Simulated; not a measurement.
According to the unnamed program at the PBE level (PAW), YN in the rock salt structure (Fm-3m) relaxes to a = 4.906 Å. Y has 6 nearest neighbours from 2.45 Å (octahedral); N has 6 nearest neighbours from 2.45 Å (octahedral). Its formation energy from the elements is -1.69 eV/atom, with no fitted shifts.

The Kohn–Sham gap is 0.21 eV (indirect). The valence maximum lies at Γ and the conduction minimum at X (3 equivalent valleys). HSE06 on the same cell gives 1.11 eV. Gap from PBE with spin–orbit coupling: 0.19 eV. Electrons at the band edge weigh 0.11, 0.11, 1.3 mₑ (principal values).

An equation-of-state fit gives a bulk modulus of 159 GPa. Bader charges are Y +1.89, N -1.89 e.

Measured, for comparison: a (Å) 4.877 [temperature not stated; as given in G. Soto, M.G. Moreno-Armenta, A. Reyes-Serrato, Computational Materials Science (2007), arXiv:cond-mat/0703568] against 4.906; ΔH_f (eV/atom) -1.55 [room temperature; 298 K; as given in Rico Friedrich, Stefano Curtarolo, The Journal of Chemical Physics (2024), arXiv:2310.18187] against -1.69. The calculation is for a static lattice.

Symmetry was held in the PBE relaxation. The run is not spin-polarised. The references are the lowest solids computed at this level, not always the standard phases (solids in place of the gases). Scalar-relativistic: spin–orbit coupling is off unless named, which matters more the heavier the elements.

Potentials: the later of the program's two PAW sets.
